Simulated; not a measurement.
# BH (triplet): correlated methods under varied settings at distance B1–H2 = 1.633 Å

Aim: run BH (triplet) at one geometry under a spread of methods and options, and see what each costs and gives.

The runs use an electronic-structure code, Gaussian basis; the settings change from run to run.

17 further runs of the same task are left out: 10 that didn't finish, 7 set aside as unsound or not needed.

### Step 1. The system

The geometry derives from a PBE0/def2-TZVP stationary point (not a proven minimum). One bond is set to the value named and the two fragments are kept rigid.

2 atoms, charge 0, spin multiplicity 3.

Atoms are counted from 1 here; the program's logs count them from 0.

No contacts short enough for the rule that draws bonds.

### Step 2. CISDT/def2-mTZVP

Input file in.yaml:

```yaml
crystal:
  periodic: [false, false, false]
  atoms:
    - {symbol: B, position_ang: [0.000000, 0.000000, 0.000000]}
    - {symbol: H, position_ang: [0.000000, 0.000000, 1.633000]}
basis:
  gaussian: {orbitals: def2-mTZVP}
magnetization: {spin_polarized: false, initial_magnetization: 2}
correlation: {active_space: {ras: {orbitals: [1, 2, 18], electrons: 4, max_holes: 3, max_particles: 3}, fixed_orbitals: true}}
accuracy: high
```

Command:

```bash
dft run in.yaml --threads 1 --pin off --events-out ev --progress --plain --max-ram 2393MiB
```

The log of the run:

```text
Functional definition: HF
  name "HF"
  cite "Fock, Z. Phys. 61, 126 (1930) doi:10.1007/BF01340294"
  parent pbe
  exchange = exact_x
  correlation = 0
374 factors; integrals over basis functions are off by at most 5.4e-9 eV
mean field evaluation 1: about -680.8811 eV, gradient 5.8e0 eV
mean field evaluation 2: about -680.8818 eV, gradient 5.8e0 eV
mean field evaluation 4: about -681.7232 eV, gradient 1.6e0 eV
mean field evaluation 8: about -681.9466 eV, gradient 2.3e-1 eV
mean field evaluation 16: about -681.9482 eV, gradient 1.2e-8 eV
mean field -681.94817601 eV, -25.0611332273 hartree, gradient 1.2e-8 eV, S^2 2.000000; 2 other end points of the search recorded, 0 dependent functions left out
reference -681.94817601 eV, -25.0611332273 hartree; 4, 2 occupied and 18, 20 virtual orbitals, 374 factors
state -683.65194679 eV, -25.1237456486 hartree
Total energy: -683.65194679 eV, -25.1237456486 hartree
```

Wall time 0.93 s (1 thread of Arm Neoverse N1, shared host).

From the report: 5,460 determinants.

### Step 3. MP2 on ROHF/def2-SVPD

Input file in.yaml:

```yaml
crystal:
  periodic: [false, false, false]
  atoms:
    - {symbol: B, position_ang: [0.000000, 0.000000, 0.000000]}
    - {symbol: H, position_ang: [0.000000, 0.000000, 1.633000]}
basis:
  gaussian: {orbitals: def2-SVPD}
magnetization: {spin_polarized: false, initial_magnetization: 2}
correlation: {method: mp2, electrons: outside_noble_gas}
output: {forces: true}
```

Same command.

The log of the run, cut to the lines that bear on the results:

```text
Functional definition: HF
  name "HF"
  cite "Fock, Z. Phys. 61, 126 (1930) doi:10.1007/BF01340294"
  parent pbe
[...]
282 factors; integrals over basis functions are off by at most 7.6e-4 eV
[...]
mean field -681.33087684 eV, -25.0384479012 hartree, gradient 2.1e-6 eV, S^2 2.000000; 2 other end points of the search recorded, 0 dependent functions left out
[...]
1 core orbitals not correlated: weight in the atoms' cores, before any rotation towards them, 1.000 or more for the frozen orbitals, at most 0.000 for the correlated occupied ones
reference -681.33087684 eV, -25.0384479012 hartree; 3, 1 occupied and 24, 26 virtual orbitals, 282 factors
second order -1.24606930 eV of doubles, -0.03957958 eV of singles
[...]
Total energy: -682.61652572 eV, -25.0856946259 hartree
Atom 0 at     0.000000     0.000000     0.000000 Å, force     0.000000    -0.000000     3.893659 eV/Å
Atom 1 at     0.000000     0.000000     1.633000 Å, force    -0.000000     0.000000    -3.893659 eV/Å
Dipole moment:    -0.000000    -0.000000    -0.010932 e Å
```

Wall time 0.27 s (1 thread of Arm Neoverse N1, shared host).

### Step 4. CCSDT(Q)/B on UHF/6-31G*

Input file in.yaml:

```yaml
crystal:
  periodic: [false, false, false]
  atoms:
    - {symbol: B, position_ang: [0.000000, 0.000000, 0.000000]}
    - {symbol: H, position_ang: [0.000000, 0.000000, 1.633000]}
basis:
  gaussian: {orbitals: "6-31G*"}
magnetization: {spin_polarized: true, initial_magnetization: 2}
hamiltonian: {pseudopotentials: {relativity: scalar}}
correlation: {method: ccsdt_q_b, electrons: valence}
```

The command is unchanged.

The log of the run, cut to the lines that bear on the results:

```text
Functional definition: HF
  name "HF"
  cite "Fock, Z. Phys. 61, 126 (1930) doi:10.1007/BF01340294"
  parent pbe
[...]
270 factors; integrals over basis functions are off by at most 7.8e-8 eV
[...]
mean field -682.02939131 eV, -25.0641178345 hartree, gradient 1.5e-6 eV, S^2 2.032489; 3 other end points of the search recorded, 0 dependent functions left out
determinant -682.02939131 eV, -25.0641178345 hartree, with singles and doubles -683.56033180 eV, -25.1203788596 hartree
determinant -679.54546329 eV, -24.9728351636 hartree, with singles and doubles -680.40584283 eV, -25.0044535284 hartree
1 core orbitals not correlated: weight in the atoms' cores, before any rotation towards them, 1.000 or more for the frozen orbitals, at most 0.000 for the correlated occupied ones
reference -682.02939131 eV, -25.0641178345 hartree; 3, 1 occupied and 13, 15 virtual orbitals, 270 factors
second order -1.00266191 eV of doubles, -0.00000000 eV of singles
cycle   1  -1.28261563 eV  change   -2.8e-1 eV  update   5.9e-2
[...]
cycle  14  -1.58247830 eV  change    2.9e-7 eV  update   2.8e-7
perturbative correction -0.00024006 eV, -0.0000088220 hartree
Total energy: -683.61210966 eV, -25.1222816612 hartree
Relativity: scalar
```

Run time: 1.4 s. Hardware: 1 thread of Arm Neoverse N1, shared host.

From the report: ⟨S²⟩ of the determinant 2.032 (pure triplet: 2.00); correlation -1.5827 eV; T1 0.029; largest double amplitude 0.14.

### Step 5. CISDT/def2-mTZVP

Input file in.yaml:

```yaml
crystal:
  periodic: [false, false, false]
  atoms:
    - {symbol: B, position_ang: [0.000000, 0.000000, 0.000000]}
    - {symbol: H, position_ang: [0.000000, 0.000000, 1.633000]}
basis:
  gaussian: {orbitals: def2-mTZVP}
magnetization: {spin_polarized: false, initial_magnetization: 2}
hamiltonian: {pseudopotentials: {relativity: none}}
correlation: {active_space: {ras: {orbitals: [1, 2, 18], electrons: 4, max_holes: 3, max_particles: 3}, fixed_orbitals: true}}
scf: {lower_state_search: off}
```

The command is unchanged.

The log of the run:

```text
Functional definition: HF
  name "HF"
  cite "Fock, Z. Phys. 61, 126 (1930) doi:10.1007/BF01340294"
  parent pbe
  exchange = exact_x
  correlation = 0
these checks for a lower state are left out or cut short: stability, starts, cluster_reference, orbital_swaps, neighbouring_geometries, increment
210 factors; integrals over basis functions are off by at most 7.2e-4 eV
mean field evaluation 1: about -680.8811 eV, gradient 5.8e0 eV
mean field evaluation 2: about -680.8818 eV, gradient 5.8e0 eV
mean field evaluation 4: about -681.7232 eV, gradient 1.6e0 eV
mean field evaluation 8: about -681.9466 eV, gradient 2.3e-1 eV
mean field -681.94817130 eV, -25.0611330544 hartree, gradient 1.9e-6 eV, S^2 2.000000; 0 other end points of the search recorded, 0 dependent functions left out
reference -681.94817130 eV, -25.0611330544 hartree; 4, 2 occupied and 18, 20 virtual orbitals, 210 factors
state -683.65193936 eV, -25.1237453754 hartree
Total energy: -683.65193936 eV, -25.1237453754 hartree
Checks for a lower state left out: stability, starts, cluster_reference, orbital_swaps, neighbouring_geometries, increment
```

It took 0.84 s on 1 thread of Arm Neoverse N1, shared host.

From the report: 5,460 determinants.

### Step 6. CCSDT(Q) on UHF/def2-TZVP

Input file in.yaml:

```yaml
crystal:
  periodic: [false, false, false]
  atoms:
    - {symbol: B, position_ang: [0.000000, 0.000000, 0.000000]}
    - {symbol: H, position_ang: [0.000000, 0.000000, 1.633000]}
basis:
  gaussian: {orbitals: def2-TZVP, fitting: {mean_field: def2-universal-jkfit}}
magnetization: {spin_polarized: true, initial_magnetization: 2}
correlation: {method: ccsdt_q, electrons: outside_noble_gas}
```

The command is unchanged.

The log of the run, cut to the lines that bear on the results:

```text
Functional definition: HF
  name "HF"
  cite "Fock, Z. Phys. 61, 126 (1930) doi:10.1007/BF01340294"
  parent pbe
[...]
93 factors; integrals over basis functions are off by at most 9.9e-1 eV
[...]
mean field -682.16573499 eV, -25.0691283724 hartree, gradient 1.1e-6 eV, S^2 2.036155; 2 other end points of the search recorded, 0 dependent functions left out
1 core orbitals not correlated: weight in the atoms' cores, before any rotation towards them, 1.000 or more for the frozen orbitals, at most 0.000 for the correlated occupied ones
reference -682.16573499 eV, -25.0691283724 hartree; 3, 1 occupied and 33, 35 virtual orbitals, 93 factors
second order -1.34843303 eV of doubles, -0.00000000 eV of singles
cycle   1  -1.66582111 eV  change   -3.2e-1 eV  update   6.1e-2
[...]
cycle  15  -1.98659996 eV  change   -1.9e-7 eV  update   1.5e-7
perturbative correction -0.00085936 eV, -0.0000315811 hartree
Total energy: -684.15319431 eV, -25.1421661553 hartree
```

Run time: 3.8 s. Hardware: 1 thread of Arm Neoverse N1, shared host.

From the report: ⟨S²⟩ of the determinant 2.036 (pure triplet: 2.00); correlation -1.9875 eV; T1 0.032; largest double amplitude 0.08.

### Step 7. CCSDT on UHF/cc-pVDZ

Input file in.yaml:

```yaml
crystal:
  periodic: [false, false, false]
  atoms:
    - {symbol: B, position_ang: [0.000000, 0.000000, 0.000000]}
    - {symbol: H, position_ang: [0.000000, 0.000000, 1.633000]}
basis:
  gaussian: {orbitals: cc-pVDZ}
magnetization: {spin_polarized: true, initial_magnetization: 2}
correlation: {method: ccsdt, electrons: outside_noble_gas, diis_vectors: 1}
scf: {lower_state_search: full}
```

Same command.

The log of the run, cut to the lines that bear on the results:

```text
Functional definition: HF
  name "HF"
  cite "Fock, Z. Phys. 61, 126 (1930) doi:10.1007/BF01340294"
  parent pbe
[...]
314 factors; integrals over basis functions are off by at most 2.2e-7 eV
[...]
mean field -682.06611925 eV, -25.0654675613 hartree, gradient 1.4e-6 eV, S^2 2.035259; 5 other end points of the search recorded, 0 dependent functions left out
1 core orbitals not correlated: weight in the atoms' cores, before any rotation towards them, 1.000 or more for the frozen orbitals, at most 0.000 for the correlated occupied ones
reference -682.06611925 eV, -25.0654675613 hartree; 3, 1 occupied and 15, 17 virtual orbitals, 314 factors
second order -1.16154915 eV of doubles, -0.00000000 eV of singles
cycle   1  -1.48616888 eV  change   -3.2e-1 eV  update   5.9e-2
[...]
cycle  26  -1.78801178 eV  change    4.0e-7 eV  update   2.8e-7
Total energy: -683.85413103 eV, -25.1311757824 hartree
```

It took 1.1 s on 1 thread of Arm Neoverse N1, shared host.

From the report: ⟨S²⟩ of the determinant 2.035 (pure triplet: 2.00); correlation -1.7880 eV; T1 0.029; largest double amplitude 0.12.

### Step 8. CASCI(2,4)/6-31G*

Input file in.yaml:

```yaml
crystal:
  periodic: [false, false, false]
  atoms:
    - {symbol: B, position_ang: [0.000000, 0.000000, 0.000000]}
    - {symbol: H, position_ang: [0.000000, 0.000000, 1.633000]}
basis:
  gaussian: {orbitals: "6-31G*"}
magnetization: {spin_polarized: false, initial_magnetization: 2}
correlation: {active_space: {window: {electrons: 2, orbitals: 4}, fixed_orbitals: true}}
accuracy: high
scf: {lower_state_search: light}
```

Launched as before.

The log of the run:

```text
Functional definition: HF
  name "HF"
  cite "Fock, Z. Phys. 61, 126 (1930) doi:10.1007/BF01340294"
  parent pbe
  exchange = exact_x
  correlation = 0
282 factors; integrals over basis functions are off by at most 2.8e-9 eV
mean field evaluation 1: about -680.9406 eV, gradient 5.6e0 eV
mean field evaluation 2: about -680.9409 eV, gradient 5.6e0 eV
mean field evaluation 4: about -681.5287 eV, gradient 1.5e0 eV
mean field evaluation 8: about -681.7459 eV, gradient 6.8e-2 eV
mean field evaluation 16: about -681.7460 eV, gradient 1.0e-8 eV
mean field -681.74600684 eV, -25.0537036474 hartree, gradient 1.0e-8 eV, S^2 2.000000; 2 other end points of the search recorded, 0 dependent functions left out
reference -681.74600684 eV, -25.0537036474 hartree; 4, 2 occupied and 13, 15 virtual orbitals, 282 factors
state -681.74600684 eV, -25.0537036474 hartree
Total energy: -681.74600684 eV, -25.0537036474 hartree
```

Wall time 0.15 s (1 thread of Arm Neoverse N1, shared host).

From the report: 4 determinants; active occupations 1.00, 1.00, 0.00, 0.00. With so small a space the active step adds no correlation: the energy is the mean field's.

### Step 9. CCSDT(Q)/cc-pVTZ

Input file in.yaml:

```yaml
crystal:
  periodic: [false, false, false]
  atoms:
    - {symbol: B, position_ang: [0.000000, 0.000000, 0.000000]}
    - {symbol: H, position_ang: [0.000000, 0.000000, 1.633000]}
basis:
  gaussian: {orbitals: cc-pVTZ}
magnetization: {spin_polarized: true, initial_magnetization: 2}
hamiltonian: {xc: {name: B3LYP}}
correlation: {method: ccsdt_q, electrons: outside_noble_gas}
```

Same command.

The log of the run, cut to the lines that bear on the results:

```text
Functional definition: B3LYP
  name "B3LYP"
  cite "Stephens, Devlin, Chabalowski & Frisch, J. Phys. Chem. 98, 11623 (1994) doi:10.1021/j100096a001"
  cite "Becke, Phys. Rev. A 38, 3098 (1988) doi:10.1103/PhysRevA.38.3098"
  cite "Lee, Yang & Parr, Phys. Rev. B 37, 785 (1988) doi:10.1103/PhysRevB.37.785"
  cite "Vosko, Wilk & Nusair, Can. J. Phys. 58, 1200 (1980) doi:10.1139/p80-159"
[...]
484 factors; integrals over basis functions are off by at most 2.0e-7 eV
[...]
mean field -686.21851373 eV, -25.2180652441 hartree, gradient 6.7e-7 eV, S^2 2.009258; 0 other end points of the search recorded, 0 dependent functions left out
1 core orbitals not correlated: weight in the atoms' cores, before any rotation towards them, 1.000 or more for the frozen orbitals, at most 0.000 for the correlated occupied ones
reference -681.97338148 eV, -25.0620595113 hartree; 3, 1 occupied and 40, 42 virtual orbitals, 484 factors
second order -1.56314754 eV of doubles, -0.10380070 eV of singles
cycle   1  -1.94359865 eV  change   -2.8e-1 eV  update   5.4e-2
[...]
cycle  14  -2.20145293 eV  change   -3.1e-8 eV  update   2.7e-7
perturbative correction -0.00105663 eV, -0.0000388304 hartree
Total energy: -684.17589104 eV, -25.1430002448 hartree
```

Wall time 10 s (1 thread of Arm Neoverse N1, shared host).

From the report: ⟨S²⟩ of the determinant 2.009 (pure triplet: 2.00); correlation -2.2025 eV; T1 0.012; largest double amplitude 0.10. The orbitals are Kohn-Sham ones, so correlation energy and T1 don't compare with those on Hartree-Fock orbitals.

### Step 10. CCSDTQ/6-31G

Input file in.yaml:

```yaml
crystal:
  periodic: [false, false, false]
  atoms:
    - {symbol: B, position_ang: [0.000000, 0.000000, 0.000000]}
    - {symbol: H, position_ang: [0.000000, 0.000000, 1.633000]}
basis:
  gaussian: {orbitals: 6-31G}
magnetization: {spin_polarized: false, initial_magnetization: 2}
hamiltonian: {xc: {name: PBE}}
correlation: {method: ccsdtq, electrons: outside_noble_gas}
scf: {lower_state_search: full}
```

Same command.

The log of the run, cut to the lines that bear on the results:

```text
Functional definition: PBE
  name "PBE"
  cite "Perdew, Burke & Ernzerhof, Phys. Rev. Lett. 77, 3865 (1996) doi:10.1103/PhysRevLett.77.3865"
  parent pbe
[...]
238 factors; integrals over basis functions are off by at most 2.0e-8 eV
[...]
mean field -684.45203863 eV, -25.1531484812 hartree, gradient 6.7e-7 eV, S^2 2.000000; 6 other end points of the search recorded, 0 dependent functions left out
[...]
1 core orbitals not correlated: weight in the atoms' cores, before any rotation towards them, 1.000 or more for the frozen orbitals, at most 0.000 for the correlated occupied ones
reference -681.53550668 eV, -25.0459679092 hartree; 3, 1 occupied and 7, 9 virtual orbitals, 238 factors
second order -0.82249271 eV of doubles, -0.09727848 eV of singles
cycle   1  -1.18763860 eV  change   -2.7e-1 eV  update   5.5e-2
[...]
cycle  13  -1.41558515 eV  change    4.3e-7 eV  update   3.4e-7
Total energy: -682.95109184 eV, -25.0979897041 hartree
```

Wall time 4.2 s (1 thread of Arm Neoverse N1, shared host).

From the report: correlation -1.4156 eV; T1 0.020; largest double amplitude 0.14. The orbitals are Kohn-Sham ones, so correlation energy and T1 don't compare with those on Hartree-Fock orbitals.

### Step 11. All runs side by side

```csv
level,correlated,functions,energy (eV),time
CISDT/def2-mTZVP,outside noble gas,22,-683.6519,0.93 s
MP2 on ROHF/def2-SVPD,outside noble gas,28,-682.6165,0.27 s
CCSDT(Q)/B on UHF/6-31G* (relativity set),valence,17,-683.6121,1.4 s
CISDT/def2-mTZVP,outside noble gas,22,-683.6519,0.84 s
CCSDT(Q) on UHF/def2-TZVP,outside noble gas,37,-684.1532,3.8 s
CCSDT on UHF/cc-pVDZ,outside noble gas,19,-683.8541,1.1 s
"CASCI(2,4)/6-31G*",,17,-681.7460,0.15 s
CCSDT(Q)/cc-pVTZ (on B3LYP orbitals),outside noble gas,44,-684.1759,10 s
CCSDTQ/6-31G (on PBE orbitals),outside noble gas,11,-682.9511,4.2 s
```

### Step 12. Results

```
quantity                                       value
    runs                                           9
quickest                   CASCI(2,4)/6-31G*, 0.15 s
 slowest  CCSDT(Q)/cc-pVTZ (on B3LYP orbitals), 10 s
```

In words: Total energies in different bases, with other cores or another treatment of relativity can't be set against each other. CCSDT(Q)/cc-pVTZ (on B3LYP orbitals) took 67 times as long as CASCI(2,4)/6-31G*; the jobs differ in more than the method.
